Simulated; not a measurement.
In the unnamed program at the PBE level (PAW), CuCl in the zinc blende structure (F-43m) relaxes to a = 5.423 Å. Cu has 4 nearest neighbours from 2.35 Å (tetrahedral); Cl has 4 nearest neighbours from 2.35 Å (tetrahedral). Its formation energy from the elements is -0.38 eV/atom, with no fitted shifts.

The Kohn–Sham gap is 0.52 eV (direct). The valence maximum lies at Γ and the conduction minimum at Γ. Electrons at the band edge weigh 0.22 mₑ (isotropic).

The bulk modulus is 48.9 GPa.

Measured, for comparison: gap (eV) 3.39 [0 K or low temperature; 2 K; as given in arXiv:1206.3780] against 0.52; a (Å) 5.409 [0 K or low temperature; extrapolated to low temperature; as given in arXiv:1206.3780] against 5.423; B₀ (GPa) 38.1 [temperature not stated; as given in Abhijith M. Gopakumar, M. K. Gupta, R. Mittal et al., Physical Chemistry Chemical Physics (2017), arXiv:1612.07068] against 48.9. The calculation is for a static lattice.

The PBE relaxation kept the symmetry of its start. No spin polarisation was allowed. The references are the lowest solids computed at this level, not always the standard phases (solids in place of the gases).

Potentials: the earlier of the program's two PAW sets.
